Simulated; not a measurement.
We consider chalcopyrite AgGaSe₂, described by BLYP (plane waves, PAW).

Settings: plane-wave cutoff 520 eV, 8×8×8 k mesh, Fermi–Dirac smearing 0.01 eV, no spin polarisation, scalar-relativistic PAW data made under PBE.

The cell is scaled about its equilibrium volume:

Shape and atoms are relaxed at each volume.

| V (Å³/atom) | P (GPa) | direct gap at Γ (eV) | c (Å) | a (Å) |
|---|---|---|---|---|
| 26.396 | 1.88 | 0.097 | 11.343 | 6.102 |
| 26.946 | 0.89 | 0.050 | 11.437 | 6.140 |
| 27.496 | 0.01 | 0.009 | 11.525 | 6.178 |
| 28.046 | -0.77 | 0.029 | 11.615 | 6.216 |
| 28.596 | -1.47 | 0.064 | 11.700 | 6.254 |

Measured, for comparison: band gap 1.83 eV (temperature not stated, not corrected to a static lattice, direct or pseudo-direct at Γ; as tabulated in Ghosh et al. (2024), arXiv:2401.16805).

Note: the cell is over a tenth larger than the published one (another phase or state, or a fault of the published cell, is possible).

Spin–orbit coupling is not included; it can close a gap this small.
